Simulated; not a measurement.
# AlBH (doublet): wave-function methods side by side at scale of all distances = 1.000, 6-31G

How much of the correlation energy of AlBH (doublet) does each wave-function method recover here?

Method: 6-31G, core rule «outside noble gas», up to 6 orbitals frozen; program: unnamed code, Gaussian basis.

The runs, in order: UHF; CCSD(T) on ROHF; CCSD(T) on UHF; BCCD(T) on ROHF; CISD; CCSDT(Q) on ROHF; CCSDT(Q) on UHF; CISDTQ; CCSDTQ on ROHF; CCSDTQ on UHF; CASSCF and MRCISD+Q, 3 electrons in 3 orbitals; CASSCF and NEVPT2, 3 electrons in 3 orbitals; CASSCF and MRCISD+Q, 7 electrons in 9 orbitals; CASSCF and NEVPT2, 7 electrons in 9 orbitals; Full CI.

16 further runs of the same task are left out: 1 for a known fault of the program, 12 that didn't finish, 3 set aside as unsound or not needed.

### Step 1. The geometry

The geometry derives from a PBE0/def2-TZVP stationary point (not a proven minimum). All distances are scaled together.

3 atoms, charge 0, spin multiplicity 2.

Atoms are counted from 1 here; the program's logs count them from 0.

Bond lengths: B1–Al2 2.077 Å, Al2–H3 1.601 Å. Angles: B1–Al2–H3 125.0°.

In the tables R marks a restricted open-shell determinant and U an unrestricted one; 'pair' is the active space of 3 electrons in 3 orbitals; 'valence' is the active space of 7 electrons in 9 orbitals; energies count from the table's Hartree-Fock row.

### Step 2. UHF

in.yaml

```yaml
crystal:
  periodic: [false, false, false]
  atoms:
    - {symbol: B, position_ang: [0.000000, -0.138799, 1.515922]}
    - {symbol: Al, position_ang: [0.000000, 0.096806, -0.547327]}
    - {symbol: H, position_ang: [0.000000, -1.102664, -1.608146]}
basis:
  gaussian: {orbitals: 6-31G}
magnetization: {spin_polarized: true, initial_magnetization: 1}
hamiltonian: {xc: hf}
output: {orbitals: {seedname: orbitals}}
```

Started as:

```
$ dft run in.yaml --threads 1 --pin off --events-out ev --progress --plain --max-ram 2393MiB
```

The program printed:

```text
Functional definition: HF
  name "HF"
  cite "Fock, Z. Phys. 61, 126 (1930) doi:10.1007/BF01340294"
  parent pbe
  exchange = exact_x
  correlation = 0
296 factors; integrals over basis functions are off by at most 1.5e-4 eV
mean field evaluation 1: about -7262.8839 eV, gradient 6.4e0 eV
mean field evaluation 2: about -7262.9037 eV, gradient 6.4e0 eV
mean field evaluation 4: about -7263.6828 eV, gradient 1.1e0 eV
mean field evaluation 8: about -7263.7009 eV, gradient 2.6e-1 eV
mean field evaluation 16: about -7264.9489 eV, gradient 2.0e-5 eV
mean field evaluation 32: about -7264.9465 eV, gradient 2.0e-1 eV
mean field evaluation 64: about -7264.6300 eV, gradient 4.5e-1 eV
mean field evaluation 96: about -7264.5177 eV, gradient 1.2e0 eV
mean field evaluation 128: about -7264.0564 eV, gradient 1.1e0 eV
mean field evaluation 160: about -7264.4731 eV, gradient 4.7e-3 eV
mean field evaluation 192: about -7263.7132 eV, gradient 1.2e-1 eV
mean field evaluation 224: about -7263.7366 eV, gradient 2.9e-1 eV
mean field -7264.94886222 eV, -266.9819463274 hartree, gradient 3.1e-6 eV, S^2 1.662951; 7 other end points of the search recorded, 0 dependent functions left out
reference -7264.94886222 eV, -266.9819463274 hartree; 10, 9 occupied and 14, 15 virtual orbitals, 296 factors
Total energy: -7264.94886222 eV, -266.9819463274 hartree
```

It took 0.42 s on 1 thread of Arm Neoverse V1, shared host.

From the report: ⟨S²⟩ of the determinant 1.663 (pure doublet: 0.75). The determinant is far from a pure spin state, so its energy mixes those of several spin states (harmless only where they are near-degenerate, as at dissociation).

### Step 3. CCSD(T) on ROHF

Edit in.yaml of step 2 so:

```diff
@@ -8,4 +8,3 @@
   gaussian: {orbitals: 6-31G}
-magnetization: {spin_polarized: true, initial_magnetization: 1}
-hamiltonian: {xc: hf}
-output: {orbitals: {seedname: orbitals}}
+magnetization: {spin_polarized: false, initial_magnetization: 1}
+correlation: {method: ccsd_t, electrons: outside_noble_gas}
```

The command is unchanged.

The program printed, shortened:

```text
Functional definition: HF
  name "HF"
  cite "Fock, Z. Phys. 61, 126 (1930) doi:10.1007/BF01340294"
  parent pbe
[...]
296 factors; integrals over basis functions are off by at most 1.5e-4 eV
[...]
mean field -7263.99319738 eV, -266.9468262923 hartree, gradient 2.4e-6 eV, S^2 0.750000; 14 other end points of the search recorded, 0 dependent functions left out
[...]
determinant -7263.99319738 eV, -266.9468262923 hartree, with singles and doubles -7266.90416290 eV, -267.0538023021 hartree
determinant -7263.78993991 eV, -266.9393567181 hartree, with singles and doubles -7266.78329536 eV, -267.0493605018 hartree
determinant -7263.77610555 eV, -266.9388483148 hartree, with singles and doubles -7266.86027678 eV, -267.0521895167 hartree
determinant -7263.70488912 eV, -266.9362311591 hartree, with singles and doubles -7266.98621037 eV, -267.0568174908 hartree
[...]
determinant -7263.78993991 eV, -266.9393567181 hartree, with singles and doubles -7266.89441028 eV, -267.0534439000 hartree
determinant -7263.77610555 eV, -266.9388483148 hartree, with singles and doubles -7266.90075408 eV, -267.0536770303 hartree
determinant -7263.70488912 eV, -266.9362311591 hartree, with singles and doubles -7267.00361152 eV, -267.0574569714 hartree
unrestricted determinant -7264.94886222 eV, -266.9819463274 hartree, S^2 1.6630
6 core orbitals not correlated: weight in the atoms' cores, before any rotation towards them, 1.000 or more for the frozen orbitals, at most 0.000 for the correlated occupied ones
reference -7263.70488912 eV, -266.9362311591 hartree; 4, 3 occupied and 14, 15 virtual orbitals, 296 factors
second order -2.21561641 eV of doubles, -0.01076240 eV of singles
cycle   1  -3.29872502 eV  change   -2.6e-6 eV  update   4.4e-6
perturbative correction -0.15008378 eV, -0.0055154772 hartree
Total energy: -7267.15369791 eV, -267.0629725447 hartree
```

It took 2.4 s on 1 thread of Arm Neoverse V1, shared host.

From the report: correlation -3.4488 eV; T1 0.098; largest double amplitude 0.23.

### Step 4. CCSD(T) on UHF

Edit in.yaml of step 3 so:

```diff
@@ -8,3 +8,3 @@
   gaussian: {orbitals: 6-31G}
-magnetization: {spin_polarized: false, initial_magnetization: 1}
+magnetization: {spin_polarized: true, initial_magnetization: 1}
 correlation: {method: ccsd_t, electrons: outside_noble_gas}
```

Same command.

The program printed, shortened:

```text
Functional definition: HF
  name "HF"
  cite "Fock, Z. Phys. 61, 126 (1930) doi:10.1007/BF01340294"
  parent pbe
[...]
296 factors; integrals over basis functions are off by at most 1.5e-4 eV
[...]
mean field -7264.94886222 eV, -266.9819463274 hartree, gradient 2.7e-6 eV, S^2 1.662951; 28 other end points of the search recorded, 0 dependent functions left out
determinant -7264.94886222 eV, -266.9819463274 hartree, with singles and doubles -7267.01005681 eV, -267.0576938314 hartree
determinant -7264.66653504 eV, -266.9715709950 hartree, with singles and doubles -7266.79884500 eV, -267.0499319405 hartree
determinant -7264.56382539 eV, -266.9677964850 hartree, with singles and doubles -7266.83216082 eV, -267.0511562745 hartree
determinant -7264.51852688 eV, -266.9661317954 hartree, with singles and doubles -7266.91179960 eV, -267.0540829455 hartree
[...]
determinant -7264.04427724 eV, -266.9487034426 hartree, with singles and doubles -7266.59968077 eV, -267.0426127900 hartree
determinant -7264.04074195 eV, -266.9485735229 hartree, with singles and doubles -7266.90530697 eV, -267.0538443459 hartree
determinant -7263.71516237 eV, -266.9366086941 hartree, with singles and doubles -7266.97833291 eV, -267.0565279996 hartree
determinant -7263.71516237 eV, -266.9366086941 hartree, with singles and doubles -7266.99823164 eV, -267.0572592643 hartree
6 core orbitals not correlated: weight in the atoms' cores, before any rotation towards them, 1.000 or more for the frozen orbitals, at most 0.000 for the correlated occupied ones
reference -7264.94886222 eV, -266.9819463274 hartree; 4, 3 occupied and 14, 15 virtual orbitals, 296 factors
second order -1.27450075 eV of doubles, -0.00000000 eV of singles
cycle   1  -2.08088308 eV  change   -1.9e-6 eV  update   3.5e-6
cycle   2  -2.08088675 eV  change   -3.7e-6 eV  update   2.7e-6
perturbative correction -0.08423361 eV, -0.0030955282 hartree
Total energy: -7267.11398258 eV, -267.0615130331 hartree
```

It took 3.2 s on 1 thread of Arm Neoverse V1, shared host.

From the report: ⟨S²⟩ of the determinant 1.663 (pure doublet: 0.75); correlation -2.1651 eV; T1 0.072; largest double amplitude 0.12. The determinant is far from a pure spin state, so its energy mixes those of several spin states (harmless only where they are near-degenerate, as at dissociation).

### Step 5. BCCD(T) on ROHF

Edit in.yaml of step 4 so:

```diff
@@ -8,3 +8,3 @@
   gaussian: {orbitals: 6-31G}
-magnetization: {spin_polarized: true, initial_magnetization: 1}
-correlation: {method: ccsd_t, electrons: outside_noble_gas}
+magnetization: {spin_polarized: false, initial_magnetization: 1}
+correlation: {method: bccd_t, electrons: outside_noble_gas}
```

The command is unchanged.

The program printed, shortened:

```text
Functional definition: HF
  name "HF"
  cite "Fock, Z. Phys. 61, 126 (1930) doi:10.1007/BF01340294"
  parent pbe
[...]
296 factors; integrals over basis functions are off by at most 1.5e-4 eV
[...]
mean field -7263.99319738 eV, -266.9468262923 hartree, gradient 2.4e-6 eV, S^2 0.750000; 14 other end points of the search recorded, 0 dependent functions left out
[...]
determinant -7263.99319738 eV, -266.9468262923 hartree, with singles and doubles -7266.90416290 eV, -267.0538023021 hartree
determinant -7263.78993991 eV, -266.9393567181 hartree, with singles and doubles -7266.78329536 eV, -267.0493605018 hartree
determinant -7263.77610555 eV, -266.9388483148 hartree, with singles and doubles -7266.86027678 eV, -267.0521895167 hartree
determinant -7263.70488912 eV, -266.9362311591 hartree, with singles and doubles -7266.98621037 eV, -267.0568174908 hartree
[...]
determinant -7263.78993991 eV, -266.9393567181 hartree, with singles and doubles -7266.89441028 eV, -267.0534439000 hartree
determinant -7263.77610555 eV, -266.9388483148 hartree, with singles and doubles -7266.90075408 eV, -267.0536770303 hartree
determinant -7263.70488912 eV, -266.9362311591 hartree, with singles and doubles -7267.00361152 eV, -267.0574569714 hartree
unrestricted determinant -7264.94886222 eV, -266.9819463274 hartree, S^2 1.6630
6 core orbitals not correlated: weight in the atoms' cores, before any rotation towards them, 1.000 or more for the frozen orbitals, at most 0.000 for the correlated occupied ones
reference -7263.70488912 eV, -266.9362311591 hartree; 4, 3 occupied and 14, 15 virtual orbitals, 296 factors
second order -2.21561641 eV of doubles, -0.01076240 eV of singles
cycle   1  -3.30901210 eV  change   -1.0e-2 eV  update   4.6e-2
[...]
cycle  22  -3.32224007 eV  change   -3.0e-6 eV  update   6.2e-6
perturbative correction -0.10355329 eV, -0.0038055131 hartree
Total energy: -7267.13068247 eV, -267.0621267429 hartree
```

It took 2.5 s on 1 thread of Arm Neoverse V1, shared host.

From the report: correlation -3.4258 eV; largest double amplitude 0.11.

### Step 6. CISD

Edit in.yaml of step 5 so:

```diff
@@ -9,2 +9,2 @@
 magnetization: {spin_polarized: false, initial_magnetization: 1}
-correlation: {method: bccd_t, electrons: outside_noble_gas}
+correlation: {active_space: {ras: {orbitals: [3, 1, 14], electrons: 7, max_holes: 2, max_particles: 2}, fixed_orbitals: true}}
```

The command is unchanged.

The program printed, shortened:

```text
Functional definition: HF
  name "HF"
  cite "Fock, Z. Phys. 61, 126 (1930) doi:10.1007/BF01340294"
  parent pbe
[...]
296 factors; integrals over basis functions are off by at most 1.5e-4 eV
[...]
mean field -7263.99319738 eV, -266.9468262923 hartree, gradient 2.4e-6 eV, S^2 0.750000; 12 other end points of the search recorded, 0 dependent functions left out
reference -7263.99319738 eV, -266.9468262923 hartree; 10, 9 occupied and 14, 15 virtual orbitals, 296 factors
state -7266.73303464 eV, -267.0475134546 hartree
Total energy: -7266.73303464 eV, -267.0475134546 hartree
```

It took 0.72 s on 1 thread of Arm Neoverse V1, shared host.

From the report: 2,882 determinants.

### Step 7. CCSDT(Q) on ROHF

Edit in.yaml of step 6 so:

```diff
@@ -9,2 +9,2 @@
 magnetization: {spin_polarized: false, initial_magnetization: 1}
-correlation: {active_space: {ras: {orbitals: [3, 1, 14], electrons: 7, max_holes: 2, max_particles: 2}, fixed_orbitals: true}}
+correlation: {method: ccsdt_q, electrons: outside_noble_gas}
```

Same command.

The program printed, shortened:

```text
Functional definition: HF
  name "HF"
  cite "Fock, Z. Phys. 61, 126 (1930) doi:10.1007/BF01340294"
  parent pbe
[...]
510 factors; integrals over basis functions are off by at most 1.5e-7 eV
[...]
mean field -7263.99326060 eV, -266.9468286156 hartree, gradient 1.3e-6 eV, S^2 0.750000; 14 other end points of the search recorded, 0 dependent functions left out
[...]
determinant -7263.99326060 eV, -266.9468286156 hartree, with singles and doubles -7266.90423624 eV, -267.0538049973 hartree
determinant -7263.79000382 eV, -266.9393590668 hartree, with singles and doubles -7266.78337357 eV, -267.0493633762 hartree
determinant -7263.77616912 eV, -266.9388506510 hartree, with singles and doubles -7266.86035457 eV, -267.0521923756 hartree
determinant -7263.70495234 eV, -266.9362334825 hartree, with singles and doubles -7266.98628732 eV, -267.0568203189 hartree
[...]
determinant -7263.79000382 eV, -266.9393590668 hartree, with singles and doubles -7266.89448257 eV, -267.0534465565 hartree
determinant -7263.77616912 eV, -266.9388506510 hartree, with singles and doubles -7266.90082841 eV, -267.0536797619 hartree
determinant -7263.70495234 eV, -266.9362334825 hartree, with singles and doubles -7267.00368909 eV, -267.0574598219 hartree
unrestricted determinant -7264.94893930 eV, -266.9819491601 hartree, S^2 1.6630
6 core orbitals not correlated: weight in the atoms' cores, before any rotation towards them, 1.000 or more for the frozen orbitals, at most 0.000 for the correlated occupied ones
reference -7263.70495234 eV, -266.9362334825 hartree; 4, 3 occupied and 14, 15 virtual orbitals, 510 factors
second order -2.21563920 eV of doubles, -0.01076226 eV of singles
cycle   1  -2.75854875 eV  change   -5.3e-1 eV  update   1.2e-1
[...]
cycle  40  -3.48993457 eV  change    4.9e-7 eV  update   7.8e-7
perturbative correction -0.01417989 eV, -0.0005211015 hartree
Total energy: -7267.20906680 eV, -267.0650073137 hartree
```

Wall time 5.5 s (1 thread of Arm Neoverse V1, shared host).

From the report: correlation -3.5041 eV; T1 0.056; largest double amplitude 0.30.

### Step 8. CCSDT(Q) on UHF

Edit in.yaml of step 7 so:

```diff
@@ -8,3 +8,3 @@
   gaussian: {orbitals: 6-31G}
-magnetization: {spin_polarized: false, initial_magnetization: 1}
+magnetization: {spin_polarized: true, initial_magnetization: 1}
 correlation: {method: ccsdt_q, electrons: outside_noble_gas}
```

The command is unchanged.

The program printed, shortened:

```text
Functional definition: HF
  name "HF"
  cite "Fock, Z. Phys. 61, 126 (1930) doi:10.1007/BF01340294"
  parent pbe
[...]
510 factors; integrals over basis functions are off by at most 1.5e-7 eV
[...]
mean field -7264.94893930 eV, -266.9819491601 hartree, gradient 2.8e-6 eV, S^2 1.662953; 29 other end points of the search recorded, 0 dependent functions left out
determinant -7264.94893930 eV, -266.9819491601 hartree, with singles and doubles -7267.01013815 eV, -267.0576968207 hartree
determinant -7264.66660771 eV, -266.9715736656 hartree, with singles and doubles -7266.79891595 eV, -267.0499345479 hartree
determinant -7264.56390329 eV, -266.9677993477 hartree, with singles and doubles -7266.83225053 eV, -267.0511595712 hartree
determinant -7264.51861259 eV, -266.9661349450 hartree, with singles and doubles -7266.91188021 eV, -267.0540859078 hartree
[...]
determinant -7264.04080582 eV, -266.9485758700 hartree, with singles and doubles -7266.90537998 eV, -267.0538470290 hartree
determinant -7263.71522576 eV, -266.9366110236 hartree, with singles and doubles -7266.97840809 eV, -267.0565307626 hartree
determinant -7263.71522576 eV, -266.9366110236 hartree, with singles and doubles -7266.99830942 eV, -267.0572621228 hartree
6 core orbitals not correlated: weight in the atoms' cores, before any rotation towards them, 1.000 or more for the frozen orbitals, at most 0.000 for the correlated occupied ones
reference -7264.94893930 eV, -266.9819491601 hartree; 4, 3 occupied and 14, 15 virtual orbitals, 510 factors
second order -1.27451036 eV of doubles, -0.00000000 eV of singles
cycle   1  -1.64515420 eV  change   -3.7e-1 eV  update   7.6e-2
[...]
cycle  56  -2.24515491 eV  change    5.5e-7 eV  update   4.1e-7
perturbative correction -0.01205460 eV, -0.0004429985 hartree
Total energy: -7267.20614882 eV, -267.0649000799 hartree
```

Wall time 7 s (1 thread of Arm Neoverse V1, shared host).

From the report: ⟨S²⟩ of the determinant 1.663 (pure doublet: 0.75); correlation -2.2572 eV; T1 0.109; largest double amplitude 0.18. The determinant is far from a pure spin state, so its energy mixes those of several spin states (harmless only where they are near-degenerate, as at dissociation).

### Step 9. CISDTQ

Edit in.yaml of step 8 so:

```diff
@@ -8,3 +8,3 @@
   gaussian: {orbitals: 6-31G}
-magnetization: {spin_polarized: true, initial_magnetization: 1}
-correlation: {method: ccsdt_q, electrons: outside_noble_gas}
+magnetization: {spin_polarized: false, initial_magnetization: 1}
+correlation: {active_space: {ras: {orbitals: [3, 1, 14], electrons: 7, max_holes: 4, max_particles: 4}, fixed_orbitals: true}}
```

The command is unchanged.

The program printed, shortened:

```text
Functional definition: HF
  name "HF"
  cite "Fock, Z. Phys. 61, 126 (1930) doi:10.1007/BF01340294"
  parent pbe
[...]
296 factors; integrals over basis functions are off by at most 1.5e-4 eV
[...]
mean field -7263.99319738 eV, -266.9468262923 hartree, gradient 2.4e-6 eV, S^2 0.750000; 12 other end points of the search recorded, 0 dependent functions left out
reference -7263.99319738 eV, -266.9468262923 hartree; 10, 9 occupied and 14, 15 virtual orbitals, 296 factors
state -7267.15301495 eV, -267.0629474463 hartree
Total energy: -7267.15301495 eV, -267.0629474463 hartree
```

Wall time 4.1 s (1 thread of Arm Neoverse V1, shared host).

From the report: 189,424 determinants.

### Step 10. CCSDTQ on ROHF

Edit in.yaml of step 9 so:

```diff
@@ -9,2 +9,2 @@
 magnetization: {spin_polarized: false, initial_magnetization: 1}
-correlation: {active_space: {ras: {orbitals: [3, 1, 14], electrons: 7, max_holes: 4, max_particles: 4}, fixed_orbitals: true}}
+correlation: {method: ccsdtq, electrons: outside_noble_gas}
```

Same command.

The program printed, shortened:

```text
Functional definition: HF
  name "HF"
  cite "Fock, Z. Phys. 61, 126 (1930) doi:10.1007/BF01340294"
  parent pbe
[...]
510 factors; integrals over basis functions are off by at most 1.5e-7 eV
[...]
mean field -7263.99326060 eV, -266.9468286156 hartree, gradient 1.3e-6 eV, S^2 0.750000; 14 other end points of the search recorded, 0 dependent functions left out
[...]
determinant -7263.99326060 eV, -266.9468286156 hartree, with singles and doubles -7266.90423624 eV, -267.0538049973 hartree
determinant -7263.79000382 eV, -266.9393590668 hartree, with singles and doubles -7266.78337357 eV, -267.0493633762 hartree
determinant -7263.77616912 eV, -266.9388506510 hartree, with singles and doubles -7266.86035457 eV, -267.0521923756 hartree
determinant -7263.70495234 eV, -266.9362334825 hartree, with singles and doubles -7266.98628732 eV, -267.0568203189 hartree
[...]
determinant -7263.79000382 eV, -266.9393590668 hartree, with singles and doubles -7266.89448257 eV, -267.0534465565 hartree
determinant -7263.77616912 eV, -266.9388506510 hartree, with singles and doubles -7266.90082841 eV, -267.0536797619 hartree
determinant -7263.70495234 eV, -266.9362334825 hartree, with singles and doubles -7267.00368909 eV, -267.0574598219 hartree
unrestricted determinant -7264.94893930 eV, -266.9819491601 hartree, S^2 1.6630
6 core orbitals not correlated: weight in the atoms' cores, before any rotation towards them, 1.000 or more for the frozen orbitals, at most 0.000 for the correlated occupied ones
reference -7263.70495234 eV, -266.9362334825 hartree; 4, 3 occupied and 14, 15 virtual orbitals, 510 factors
second order -2.21563920 eV of doubles, -0.01076226 eV of singles
cycle   1  -2.75854875 eV  change   -5.3e-1 eV  update   1.2e-1
[...]
cycle  42  -3.50651415 eV  change   -9.8e-8 eV  update   8.0e-7
Total energy: -7267.21146650 eV, -267.0650955009 hartree
```

Run time: 30 s. Hardware: 1 thread of Arm Neoverse V1, shared host.

From the report: correlation -3.5065 eV; T1 0.053; largest double amplitude 0.30.

[end of part 1 of 2]
